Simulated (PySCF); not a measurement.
PySCF input (TPSSh/def2-TZVPD):

```python
from pyscf import gto, scf, dft

mol = gto.M(
    atom='''
    Si   -0.00000000   -0.00000000   -0.55379892
    O     0.00000000    0.00000000    0.96914810
    ''',
    basis='def2-tzvpd',
    charge=1,
    spin=1,
    symmetry='C2v',
    verbose=4,
)

mf = dft.UKS(mol, xc='tpssh').density_fit(auxbasis='def2-universal-jkfit')
mf.grids.level = 3
mf.conv_tol = 1e-9
mf.max_cycle = 100
mf.max_memory = 1500
mf.kernel()
if not mf.converged:
    mf = mf.newton()
    mf.kernel(mf.make_rdm1())
mf.analyze()
```

Output:

```
PySCF version 2.14.0

[INPUT] verbose = 4
[INPUT] num. atoms = 2
[INPUT] num. electrons = 21
[INPUT] charge = 1
[INPUT] spin (= nelec alpha-beta = 2S) = 1
[INPUT] symmetry C2v subgroup None
[INPUT] Mole.unit = angstrom
[INPUT] Symbol           X                Y                Z      unit          X                Y                Z       unit  Magmom
[INPUT]  1 Si     0.000000000000   0.000000000000  -0.553798920000 AA    0.000000000000   0.000000000000  -1.046528286880 Bohr   0.0
[INPUT]  2 O      0.000000000000   0.000000000000   0.969148100000 AA    0.000000000000   0.000000000000   1.831424483143 Bohr   0.0

nuclear repulsion = 38.9165524766843
point group symmetry = Coov, use subgroup C2v
symmetry origin: [ 0.00000000e+00  0.00000000e+00 -6.87173131e-09]
symmetry axis x: [1. 0. 0.]
symmetry axis y: [0. 1. 0.]
symmetry axis z: [0. 0. 1.]
num. orbitals of irrep A1 = 37
num. orbitals of irrep A2 = 8
num. orbitals of irrep B1 = 19
num. orbitals of irrep B2 = 19
number of shells = 29
number of NR pGTOs = 124
number of NR cGTOs = 83
basis = def2-tzvpd
ecp = {}

******** <class 'pyscf.df.df_jk.DFSymAdaptedUKS'> ********
method = DFSymAdaptedUKS
initial guess = minao
damping factor = 0
level_shift factor = 0
DIIS = <class 'pyscf.scf.diis.CDIIS'>
diis_start_cycle = 1
diis_space = 8
diis_damp = 0
SCF conv_tol = 1e-09
SCF conv_tol_grad = None
SCF max_cycles = 100
direct_scf = False
number electrons alpha = 11  beta = 10
XC library pyscf.dft.libxc version 7.1.2
    S. Lehtola, C. Steigemann, M. J. T. Oliveira, and M. A. L. Marques,  SoftwareX 7, 1–5 (2018)
XC functionals = tpssh
    V. N. Staroverov, G. E. Scuseria, J. Tao, and J. P. Perdew,  J. Chem. Phys. 119, 12129 (2003)
radial grids:
    Treutler-Ahlrichs [JCP 102, 346 (1995); DOI:10.1063/1.469408] (M4) radial grids

becke partition: Becke, JCP 88, 2547 (1988); DOI:10.1063/1.454033
pruning grids: <function nwchem_prune>
grids dens level: 3
symmetrized grids: C2v
atomic radii adjust function: <function treutler_atomic_radii_adjust>
small_rho_cutoff = 0
Freeze 0 electrons in irreps []
    21 free electrons in irreps A1 A2 B1 B2
Set gradient conv threshold to 3.16228e-05
tot grids = 33264
[...]
beta  HOMO (B1) = -0.623048663679924  LUMO (A1) = -0.534174292462644
  HOMO = -0.62304866368  LUMO = -0.534174292463  gap/eV = 2.41839
Extra cycle  E= -364.357921872125  delta_E= 5.36e-11  |g|= 1.16e-05  |ddm|= 9.65e-06
converged SCF energy = -364.357921872125  <S^2> = 0.75946986  2S+1 = 2.0094476
**** SCF Summaries ****
Total Energy =                        -364.357921872124848
Nuclear Repulsion Energy =              38.916552476684323
One-electron Energy =                 -574.860571876515110
Two-electron Energy =                  171.586097527705931
Two-electron Coulomb Energy =          200.746092195553103
DFT Exchange-Correlation Energy =      -29.159994667847187
HOMO-LUMO gap [eV] =                     2.418394822478175
Wave-function symmetry = A1
alpha occupancy for each irrep:     A1   A2   B1   B2
                                     7    0    2    2
beta  occupancy for each irrep:     A1   A2   B1   B2
                                     6    0    2    2
**** MO energy ****
alpha MO #1 (A1 #1), energy= -66.3991437638647 occ= 1
alpha MO #2 (A1 #2), energy= -19.3990707702763 occ= 1
alpha MO #3 (A1 #3), energy= -5.61991119413167 occ= 1
alpha MO #4 (B1 #1), energy= -3.96745771615184 occ= 1
alpha MO #5 (B2 #1), energy= -3.96745771615183 occ= 1
alpha MO #6 (A1 #4), energy= -3.96680047970078 occ= 1
alpha MO #7 (A1 #5), energy= -1.26464242562108 occ= 1
alpha MO #8 (A1 #6), energy= -0.768819829896451 occ= 1
alpha MO #9 (A1 #7), energy= -0.64684917581171 occ= 1
alpha MO #10 (B1 #2), energy= -0.632933420680723 occ= 1
alpha MO #11 (B2 #2), energy= -0.632933420680722 occ= 1
alpha MO #12 (B1 #3), energy= -0.38435628455392 occ= 0
alpha MO #13 (B2 #3), energy= -0.38435628455392 occ= 0
alpha MO #14 (A1 #8), energy= -0.25636949410859 occ= 0
alpha MO #15 (A1 #9), energy= -0.149440979087232 occ= 0
alpha MO #16 (A2 #1), energy= -0.120428601661199 occ= 0
alpha MO #17 (A1 #10), energy= -0.120428379983046 occ= 0
alpha MO #18 (B1 #4), energy= -0.0790263327050535 occ= 0
alpha MO #19 (B2 #4), energy= -0.0790263327050562 occ= 0
alpha MO #20 (A1 #11), energy= -0.0701882966824667 occ= 0
alpha MO #21 (B1 #5), energy= -0.0680900053821532 occ= 0
alpha MO #22 (B2 #5), energy= -0.0680900053821496 occ= 0
alpha MO #23 (A1 #12), energy= -0.0268712852003216 occ= 0
alpha MO #24 (A1 #13), energy= 0.0444035046464935 occ= 0
alpha MO #25 (B1 #6), energy= 0.053481123406395 occ= 0
alpha MO #26 (B2 #6), energy= 0.0534811234063977 occ= 0
alpha MO #27 (A2 #2), energy= 0.0687816559790909 occ= 0
alpha MO #28 (A1 #14), energy= 0.0687821347351607 occ= 0
alpha MO #29 (A1 #15), energy= 0.0698618668447523 occ= 0
alpha MO #30 (B1 #7), energy= 0.122067677385532 occ= 0
alpha MO #31 (B2 #7), energy= 0.12206767738553 occ= 0
alpha MO #32 (A1 #16), energy= 0.189067182893285 occ= 0
alpha MO #33 (A1 #17), energy= 0.21013951997902 occ= 0
alpha MO #34 (A2 #3), energy= 0.210139555317871 occ= 0
alpha MO #35 (B1 #8), energy= 0.311148383962463 occ= 0
alpha MO #36 (B2 #8), energy= 0.311148383962464 occ= 0
alpha MO #37 (A1 #18), energy= 0.336691484878507 occ= 0
alpha MO #38 (A1 #19), energy= 0.395711659521361 occ= 0
alpha MO #39 (B1 #9), energy= 0.495851472179194 occ= 0
alpha MO #40 (B2 #9), energy= 0.495851472179199 occ= 0
alpha MO #41 (A1 #20), energy= 0.572212312114175 occ= 0
alpha MO #42 (A1 #21), energy= 0.685363635009224 occ= 0
alpha MO #43 (B1 #10), energy= 0.694308044870805 occ= 0
alpha MO #44 (B2 #10), energy= 0.694308044870807 occ= 0
alpha MO #45 (B1 #11), energy= 0.716880348261038 occ= 0
alpha MO #46 (B2 #11), energy= 0.71688034826104 occ= 0
alpha MO #47 (A2 #4), energy= 0.736213645967703 occ= 0
alpha MO #48 (A1 #22), energy= 0.73621610300728 occ= 0
alpha MO #49 (A1 #23), energy= 0.800759007523569 occ= 0
alpha MO #50 (A2 #5), energy= 0.800760756653623 occ= 0
alpha MO #51 (A1 #24), energy= 0.813101664715181 occ= 0
alpha MO #52 (B1 #12), energy= 0.897056621532419 occ= 0
alpha MO #53 (B2 #12), energy= 0.897056621532415 occ= 0
alpha MO #54 (A1 #25), energy= 1.11668289475773 occ= 0
alpha MO #55 (B1 #13), energy= 1.17423119520135 occ= 0
alpha MO #56 (B2 #13), energy= 1.17423119520133 occ= 0
alpha MO #57 (A1 #26), energy= 1.32178757482031 occ= 0
alpha MO #58 (A2 #6), energy= 1.46408466774754 occ= 0
alpha MO #59 (A1 #27), energy= 1.4640850725502 occ= 0
alpha MO #60 (B1 #14), energy= 1.7786856111248 occ= 0
alpha MO #61 (B2 #14), energy= 1.77868561112479 occ= 0
alpha MO #62 (A1 #28), energy= 1.98925183300221 occ= 0
alpha MO #63 (B1 #15), energy= 2.47203842608167 occ= 0
alpha MO #64 (B2 #15), energy= 2.47203842608169 occ= 0
alpha MO #65 (A1 #29), energy= 2.71443447582259 occ= 0
alpha MO #66 (A1 #30), energy= 3.36738334513429 occ= 0
alpha MO #67 (B1 #16), energy= 4.87192097483835 occ= 0
alpha MO #68 (B2 #16), energy= 4.87192097483836 occ= 0
alpha MO #69 (A2 #7), energy= 4.90959797727918 occ= 0
alpha MO #70 (A1 #31), energy= 4.90960304861382 occ= 0
alpha MO #71 (B1 #17), energy= 4.97428151192294 occ= 0
alpha MO #72 (B2 #17), energy= 4.97428151192293 occ= 0
alpha MO #73 (A1 #32), energy= 5.09679602152841 occ= 0
alpha MO #74 (B1 #18), energy= 5.7528914934521 occ= 0
alpha MO #75 (B2 #18), energy= 5.75289149345204 occ= 0
alpha MO #76 (A1 #33), energy= 6.07711795709757 occ= 0
alpha MO #77 (A2 #8), energy= 6.07718333442042 occ= 0
alpha MO #78 (A1 #34), energy= 6.15020783518526 occ= 0
alpha MO #79 (B1 #19), energy= 6.27147609424724 occ= 0
alpha MO #80 (B2 #19), energy= 6.27147609424724 occ= 0
alpha MO #81 (A1 #35), energy= 6.5628999780123 occ= 0
alpha MO #82 (A1 #36), energy= 10.3720630971294 occ= 0
alpha MO #83 (A1 #37), energy= 43.2916531962054 occ= 0
beta  MO #1 (A1 #1), energy= -66.3962567938489 occ= 1
beta  MO #2 (A1 #2), energy= -19.3841352737893 occ= 1
beta  MO #3 (A1 #3), energy= -5.61669868058502 occ= 1
beta  MO #4 (B1 #1), energy= -3.96554448633128 occ= 1
beta  MO #5 (B2 #1), energy= -3.96554448633128 occ= 1
beta  MO #6 (A1 #4), energy= -3.95886400842736 occ= 1
beta  MO #7 (A1 #5), energy= -1.22665221577013 occ= 1
beta  MO #8 (A1 #6), energy= -0.70146937563166 occ= 1
beta  MO #9 (B1 #2), energy= -0.623048663679924 occ= 1
beta  MO #10 (B2 #2), energy= -0.623048663679927 occ= 1
beta  MO #11 (A1 #7), energy= -0.534174292462644 occ= 0
beta  MO #12 (B1 #3), energy= -0.357356486344351 occ= 0
beta  MO #13 (B2 #3), energy= -0.357356486344352 occ= 0
beta  MO #14 (A1 #8), energy= -0.225694767926811 occ= 0
beta  MO #15 (A1 #9), energy= -0.138067033789962 occ= 0
beta  MO #16 (A2 #1), energy= -0.11338401640623 occ= 0
beta  MO #17 (A1 #10), energy= -0.113383863426198 occ= 0
beta  MO #18 (B1 #4), energy= -0.0725142570101376 occ= 0
beta  MO #19 (B2 #4), energy= -0.0725142570101394 occ= 0
[...]
```
